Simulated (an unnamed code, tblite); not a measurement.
# The cluster CoF₂: spin-state energies by level, part 2 of 3

Is the doublet the ground state of the cluster CoF₂? Other spin states are computed and compared level by level.

unnamed code, Gaussian basis; as each input shows.

## Step 13: Quartet, HF/STO-3G

in.yaml reads:

```yaml
crystal:
  periodic: [false, false, false]
  atoms:
    - {symbol: Co, position_ang: [0.000002, 0.000017, 0.000006]}
    - {symbol: F, position_ang: [0.242785, -0.630302, 1.594501]}
    - {symbol: F, position_ang: [-0.242787, 0.630285, -1.594507]}
basis:
  gaussian: {orbitals: STO-3G}
magnetization: {spin_polarized: true, initial_magnetization: 3}
hamiltonian: {xc: hf}
scf: {omitted_lower_state_checks: [starts]}
output: {orbitals: {seedname: orbitals}}
```

Command:

```console
$ dft run in.yaml --threads 4 --pin off --events-out ev --progress --plain --max-ram 3916MiB
```

The log of the run (excerpt; [...] marks lines left out):

```text
Functional definition: HF
  name "HF"
  cite "Fock, Z. Phys. 61, 126 (1930) doi:10.1007/BF01340294"
  parent pbe
[...]
299 factors; integrals over basis functions are off by at most 5.7e-4 eV
[...]
a density is far from that of the atoms, so the factors are made again for it
310 factors; integrals over basis functions are off by at most 2.9e-5 eV
mean field -42517.57031842 eV, -1562.4918897576 hartree, gradient 1.5e-6 eV, S^2 4.476744; 0 other end points of the search recorded, 0 dependent functions left out
reference -42517.57031842 eV, -1562.4918897576 hartree; 24, 21 occupied and 4, 7 virtual orbitals, 310 factors
Total energy: -42517.57031842 eV, -1562.4918897576 hartree
Checks for a lower state left out: starts
```

Wall time 0.45 s (4 threads of Arm Neoverse V2, shared host).

Report: HOMO -5.38 eV, LUMO 4.34 eV (over both spins); ⟨S²⟩ 4.477 (pure: 3.75). Doubts: spin contamination.

## Step 14: Quartet, CCSD(T)/def2-TZVPP

in.yaml: that of step 13 with these lines changed.

```diff
@@ -7,6 +7,6 @@
 basis:
-  gaussian: {orbitals: STO-3G}
+  gaussian: {orbitals: def2-TZVPP, initial_orbitals: start.molden}
 magnetization: {spin_polarized: true, initial_magnetization: 3}
-hamiltonian: {xc: hf}
-scf: {omitted_lower_state_checks: [starts]}
+correlation: {method: ccsd_t}
+scf: {omitted_lower_state_checks: [starts, cluster_reference]}
 output: {orbitals: {seedname: orbitals}}
```

The command is unchanged.

The log of the run (excerpt; [...] marks lines left out):

```text
Functional definition: HF
  name "HF"
  cite "Fock, Z. Phys. 61, 126 (1930) doi:10.1007/BF01340294"
  parent pbe
[...]
873 factors; integrals over basis functions are off by at most 8.7e-4 eV
[...]
mean field -43006.50516918 eV, -1580.4599141110 hartree, gradient 4.1e-6 eV, S^2 3.760775; 0 other end points of the search recorded, 0 dependent functions left out
[...]
reference -43006.50516918 eV, -1580.4599141110 hartree; 17, 14 occupied and 102, 105 virtual orbitals, 873 factors
second order -29.95492240 eV of doubles, -0.00000000 eV of singles
cycle   1  -28.47616926 eV  change     1.5e0 eV  update   1.4e-1
[...]
cycle  19  -29.47001357 eV  change   -1.3e-5 eV  update   1.1e-5
perturbative correction -0.80205020 eV, -0.0294748013 hartree
Total energy: -43036.77723295 eV, -1581.5723919357 hartree
Checks for a lower state left out: starts, cluster_reference
```

It took 64 s on 4 threads of Arm Neoverse V2, shared host; peak memory 1.7 GiB.

Report: Hartree-Fock HOMO -14.83 eV, LUMO 0.27 eV (over both spins); ⟨S²⟩ 3.761 (pure: 3.75); T1 0.034.

## Step 15: Quartet, MP2/def2-TZVP

in.yaml reads:

```yaml
crystal:
  periodic: [false, false, false]
  atoms:
    - {symbol: Co, position_ang: [0.000002, 0.000017, 0.000006]}
    - {symbol: F, position_ang: [0.242785, -0.630302, 1.594501]}
    - {symbol: F, position_ang: [-0.242787, 0.630285, -1.594507]}
basis:
  gaussian: {orbitals: def2-TZVP, initial_orbitals: start.molden}
magnetization: {spin_polarized: true, initial_magnetization: 3}
correlation: {method: mp2}
scf: {omitted_lower_state_checks: [starts]}
output: {orbitals: {seedname: orbitals}}
```

Launched as before.

The log of the run (excerpt; [...] marks lines left out):

```text
Functional definition: HF
  name "HF"
  cite "Fock, Z. Phys. 61, 126 (1930) doi:10.1007/BF01340294"
  parent pbe
[...]
853 factors; integrals over basis functions are off by at most 8.9e-4 eV
[...]
mean field -43006.33853212 eV, -1580.4537903121 hartree, gradient 2.1e-6 eV, S^2 3.760495; 0 other end points of the search recorded, 0 dependent functions left out
7 core orbitals not correlated: weight in the atoms' cores, before any rotation towards them, 1.000 or more for the frozen orbitals, at most 0.000 for the correlated occupied ones
reference -43006.33853212 eV, -1580.4537903121 hartree; 17, 14 occupied and 83, 86 virtual orbitals, 853 factors
second order -26.68939077 eV of doubles, -0.00000000 eV of singles
Total energy: -43033.02792288 eV, -1581.4346073321 hartree
Checks for a lower state left out: starts
```

Wall time 1.5 s (4 threads of Arm Neoverse V2, shared host).

Report: Hartree-Fock HOMO -14.84 eV, LUMO 0.24 eV (over both spins); ⟨S²⟩ 3.760 (pure: 3.75).

## Step 16: Quartet, RPA/def2-TZVP

in.yaml: that of step 15 with these lines changed.

```diff
@@ -9,4 +9,4 @@
 magnetization: {spin_polarized: true, initial_magnetization: 3}
-correlation: {method: mp2}
+hamiltonian: {xc: pbe}
+correlation: {method: rpa}
 scf: {omitted_lower_state_checks: [starts]}
-output: {orbitals: {seedname: orbitals}}
```

Same command.

The log of the run (excerpt; [...] marks lines left out):

```text
Functional definition: PBE
  name "PBE"
  cite "Perdew, Burke & Ernzerhof, Phys. Rev. Lett. 77, 3865 (1996) doi:10.1103/PhysRevLett.77.3865"
  parent pbe
[...]
853 factors; integrals over basis functions are off by at most 8.9e-4 eV
[...]
mean field -43053.76287334 eV, -1582.1966027065 hartree, gradient 8.8e-10 eV, S^2 3.754022; 0 other end points of the search recorded, 0 dependent functions left out
7 core orbitals not correlated: weight in the atoms' cores, before any rotation towards them, 1.000 or more for the frozen orbitals, at most 0.000 for the correlated occupied ones
reference -43002.21770069 eV, -1580.3023525505 hartree; 17, 14 occupied and 83, 86 virtual orbitals, 853 factors
Total energy: -43042.92065072 eV, -1581.7981583746 hartree
Checks for a lower state left out: starts
```

Wall time 11 s (4 threads of Arm Neoverse V2, shared host).

Report: ⟨S²⟩ 3.754 (pure: 3.75).

## Step 17: Fields of the quartet

The fields below are evaluated on a grid from the run's orbitals.

Frontier orbitals at PBE0-D4/def2-TZVP (alpha spin), with the share of their density that lies nearest to each atom:

| orbital | energy (eV) | lies on |
| --- | --- | --- |
| HOMO | -9.86 | Co1 36 %; F2, F3 about 32 % each |
| LUMO | -1.13 | Co1 57 %; F2, F3 about 22 % each |

ELF in a plane through or near 3 of the atoms.

Values, 10 rows by 14 columns:
```
0.00 0.00 0.00 0.00 0.00 0.00 0.00 0.00 0.00 0.00 0.00 0.00 0.00 0.00
0.00 0.00 0.00 0.00 0.01 0.01 0.02 0.02 0.01 0.02 0.01 0.00 0.00 0.00
0.00 0.00 0.01 0.07 0.12 0.05 0.08 0.05 0.05 0.12 0.12 0.03 0.00 0.00
0.00 0.00 0.09 0.40 0.60 0.25 0.18 0.10 0.08 0.53 0.55 0.22 0.03 0.00
0.00 0.01 0.23 0.75 0.82 0.62 0.48 0.68 0.16 0.82 0.85 0.51 0.08 0.00
0.00 0.01 0.27 0.79 0.24 0.64 0.56 0.58 0.23 0.70 0.76 0.56 0.09 0.00
0.00 0.00 0.16 0.62 0.82 0.47 0.10 0.51 0.14 0.73 0.75 0.38 0.05 0.00
0.00 0.00 0.04 0.20 0.34 0.16 0.04 0.13 0.10 0.22 0.28 0.11 0.01 0.00
0.00 0.00 0.00 0.04 0.08 0.05 0.03 0.06 0.04 0.05 0.06 0.02 0.00 0.00
0.00 0.00 0.00 0.00 0.00 0.00 0.00 0.00 0.00 0.00 0.00 0.00 0.00 0.00
```
The map spans 8.7 Å across and 5.2 Å up, centred on the molecule. Atoms in the plane (x, y in Å): Co1 (0.0, 0.0), F2 (1.7, 0.0), F3 (-1.7, 0.0).

On the surface of density 0.002 e/bohr³ the electrostatic potential runs from -1.36 V near F3 to 2.85 V near Co1.

The spin density lies nearest to Co1 92 %.

## Step 18: Quartet less doublet

The doublet's energies are those of its earlier runs, whose logs aren't repeated here.

| level | quartet less doublet (eV) | time |
| --- | --- | --- |
| GFN1-xTB | +0.909 | – |
| GFN2-xTB | +0.244 | – |
| HF/STO-3G† | -3.388 | 1.1 s |
| HF/def2-TZVP† | -1.622 | 6 s |
| HF/def2-TZVPP† | -1.570 |  |
| LDA/def2-TZVP† | -0.815 | 4.8 s |
| PBE-D4/def2-TZVP† | -0.697 | 10 s |
| r2SCAN-D4/def2-TZVP† | -0.669 | 45 s |
| B97M-V/def2-TZVP† | -0.881 | 25 s |
| PBE0-D4/def2-TZVP† | -0.931 | 59 s |
| CAM-B3LYP-D4/def2-TZVP† | -0.884 | 17 s |
| B2PLYP/def2-TZVP† | -1.014 | 32 s |
| RPA/def2-TZVP† | -0.862 | 15 s |
| MP2/def2-TZVP† | -1.394 | 3.2 s |
| MP2/def2-TZVPP† | -1.341 |  |
| CCSD/def2-TZVPP† | -1.147 |  |
| CCSD(T)/def2-TZVPP† | -0.937 | 90 s |

Times add the two runs. † marks a level with a doubtful state (flagged, unstable, out of aufbau order, or strongly spin-contaminated); such levels are left out of the summary. Tight binding without a spin term can't rank spin states. CCSD(T)/def2-TZVPP is no safe reference here (spin contamination, state flagged by the program).

## Step 19: Relaxing the sextet

in.yaml reads:

```yaml
crystal:
  periodic: [false, false, false]
  atoms:
    - {symbol: Co, position_ang: [0.000004, 0.000045, 0.000017]}
    - {symbol: F, position_ang: [0.240903, -0.625433, 1.582143]}
    - {symbol: F, position_ang: [-0.240907, 0.625388, -1.582160]}
basis:
  gaussian: {orbitals: def2-TZVP}
magnetization: {spin_polarized: true, initial_magnetization: 5}
hamiltonian: {xc: pbe, dispersion: d4}
scf: {omitted_lower_state_checks: [starts]}
output: {orbitals: {seedname: orbitals}}
relax: {f_tol: 0.02, max_steps: 100}
```

The command is unchanged.

The log of the run (excerpt; [...] marks lines left out):

```text
Functional definition: PBE
  name "PBE"
  cite "Perdew, Burke & Ernzerhof, Phys. Rev. Lett. 77, 3865 (1996) doi:10.1103/PhysRevLett.77.3865"
  parent pbe
[...]
766 factors; their error is unknown
[...]
mean field -43049.33401569 eV, -1582.0338451899 hartree, gradient 1.8e-10 eV, S^2 8.752579; 0 other end points of the search recorded, 0 dependent functions left out
[...]
Total energy: -43050.47185217 eV, -1582.0756599094 hartree
Atom 0 at     0.060672     0.677733     0.258663 Å, force     0.000846     0.009455     0.003609 eV/Å
Atom 1 at     0.163794    -0.842845     1.145625 Å, force     0.000226    -0.006414     0.002462 eV/Å
Atom 2 at    -0.224466     0.165112    -1.404288 Å, force    -0.001073    -0.003041    -0.006071 eV/Å
Dipole moment:     0.018162     0.202876     0.077430 e Å
Checks for a lower state left out: starts
```

It took 60 s on 4 threads of Arm Neoverse V2, shared host.

Step by step:

| step | energy from step 1 (eV) | largest force component (eV/Å) |
| --- | --- | --- |
| 1 | 0.0000 | 1.8915 |
| 2 | -0.1131 | 1.0871 |
| 3 | -0.1827 | 0.0855 |
| 4 | -0.1832 | 0.0078 |
| 5 | -0.1832 | 0.0141 |
| 6 | -0.1833 | 0.0246 |
| 7 | -0.1836 | 0.0492 |
| 8 | -0.1889 | 0.1867 |
| 9 | -0.3745 | 0.7190 |
| 10 | -0.5313 | 0.7508 |
| 11 | -0.7630 | 0.8960 |
| 12 | -1.0412 | 0.7159 |
| 13 | -1.0881 | 0.2100 |
| 14 | -1.1088 | 0.1069 |
| 15 | -1.1092 | 0.0095 |

The force was under the threshold of 0.02 eV/Å already at step 4, but the program went on to step 15.

Close pairs (by a distance rule), those that changed most:

| bond | before (Å) | after (Å) | change (Å) |
| --- | --- | --- | --- |
| Co1–F3 | 1.718 | 1.763 | +0.045 |
| Co1–F2 | 1.718 | 1.763 | +0.045 |

## Step 20: Sextet, GFN1-xTB

Tight binding, by tblite at 300 K electronic temperature and without a spin-polarisation term:

```python
tblite.interface.Calculator('GFN1-xTB', numbers, positions, charge=0, uhf=5).singlepoint()
```

Energy -365.9215 eV.

## Step 21: Sextet, GFN2-xTB

Tight binding, by tblite at 300 K electronic temperature and without a spin-polarisation term:

```python
tblite.interface.Calculator('GFN2-xTB', numbers, positions, charge=0, uhf=5).singlepoint()
```

Energy -351.0703 eV.

## Step 22: Sextet, PBE0-D4/def2-TZVP

in.yaml reads:

```yaml
crystal:
  periodic: [false, false, false]
  atoms:
    - {symbol: Co, position_ang: [0.060672, 0.677733, 0.258663]}
    - {symbol: F, position_ang: [0.163794, -0.842845, 1.145625]}
    - {symbol: F, position_ang: [-0.224466, 0.165112, -1.404288]}
basis:
  gaussian: {orbitals: def2-TZVP, initial_orbitals: start.molden}
magnetization: {spin_polarized: true, initial_magnetization: 5}
hamiltonian: {xc: pbe0, dispersion: d4}
output: {orbitals: {seedname: orbitals}}
```

Launched as before.

The log of the run (excerpt; [...] marks lines left out):

```text
Functional definition: PBE0
  name "PBE0"
  cite "Adamo & Barone, J. Chem. Phys. 110, 6158 (1999) doi:10.1063/1.478522"
  cite "Perdew, Burke & Ernzerhof, Phys. Rev. Lett. 77, 3865 (1996) doi:10.1103/PhysRevLett.77.3865"
  parent pbe
[...]
847 factors; their error is unknown
[...]
mean field -43049.98871782 eV, -1582.0579050494 hartree, gradient 2.1e-6 eV, S^2 8.758059; 6 other end points of the search recorded, 0 dependent functions left out
reference -43049.98875657 eV, -1582.0579064737 hartree; 25, 20 occupied and 82, 87 virtual orbitals, 847 factors
Total energy: -43050.01400434 eV, -1582.0588343118 hartree
```

Wall time 7.5 s (4 threads of Arm Neoverse V2, shared host).

HOMO -6.13 eV, LUMO -6.26 eV (over both spins; with the spin held, an empty level of the minority spin lies below the top filled one); ⟨S²⟩ 8.758 (pure: 8.75); the next solution that the search met lies 0.074 eV higher.

## Step 23: Sextet, PBE-D4/def2-TZVP

in.yaml: that of step 22 with these lines changed.

```diff
@@ -9,3 +9,4 @@
 magnetization: {spin_polarized: true, initial_magnetization: 5}
-hamiltonian: {xc: pbe0, dispersion: d4}
+hamiltonian: {xc: pbe, dispersion: d4}
+scf: {omitted_lower_state_checks: [starts]}
 output: {orbitals: {seedname: orbitals}}
```

The command is unchanged.

The log of the run (excerpt; [...] marks lines left out):

```text
Functional definition: PBE
  name "PBE"
  cite "Perdew, Burke & Ernzerhof, Phys. Rev. Lett. 77, 3865 (1996) doi:10.1103/PhysRevLett.77.3865"
  parent pbe
[...]
766 factors; their error is unknown
[...]
mean field -43050.44125878 eV, -1582.0745356229 hartree, gradient 4.3e-6 eV, S^2 8.753458; 0 other end points of the search recorded, 0 dependent functions left out
reference -43050.44131049 eV, -1582.0745375234 hartree; 25, 20 occupied and 82, 87 virtual orbitals, 766 factors
Total energy: -43050.47185217 eV, -1582.0756599094 hartree
Checks for a lower state left out: starts
```

It took 2.3 s on 4 threads of Arm Neoverse V2, shared host.

From the report: HOMO -4.76 eV, LUMO -7.57 eV (over both spins; with the spin held, an empty level of the minority spin lies below the top filled one); ⟨S²⟩ 8.753 (pure: 8.75).

## Step 24: Sextet, r2SCAN-D4/def2-TZVP

in.yaml: that of step 23 with these lines changed.

```diff
@@ -9,3 +9,3 @@
 magnetization: {spin_polarized: true, initial_magnetization: 5}
-hamiltonian: {xc: pbe, dispersion: d4}
+hamiltonian: {xc: r2scan, dispersion: d4}
 scf: {omitted_lower_state_checks: [starts]}
```

Launched as before.

The log of the run (excerpt; [...] marks lines left out):

```text
Functional definition: r2SCAN
  name "r2SCAN"
  cite "Furness, Kaplan, Ning, Perdew & Sun, J. Phys. Chem. Lett. 11, 8208 (2020) doi:10.1021/acs.jpclett.0c02405"
  cite "Furness, Kaplan, Ning, Perdew & Sun, J. Phys. Chem. Lett. 11, 9248 (2020) doi:10.1021/acs.jpclett.0c03077"
  parent r2scan
[...]
766 factors; their error is unknown
[...]
mean field -43059.44705615 eV, -1582.4054925719 hartree, gradient 4.7e-6 eV, S^2 8.756428; 0 other end points of the search recorded, 0 dependent functions left out
reference -43059.44707818 eV, -1582.4054933816 hartree; 25, 20 occupied and 82, 87 virtual orbitals, 766 factors
Total energy: -43059.45363772 eV, -1582.4057344404 hartree
Checks for a lower state left out: starts
```

Wall time 6 s (4 threads of Arm Neoverse V2, shared host).

From the report: HOMO -5.24 eV, LUMO -7.46 eV (over both spins; with the spin held, an empty level of the minority spin lies below the top filled one); ⟨S²⟩ 8.756 (pure: 8.75).

(Part 2 of 3 ends here.)
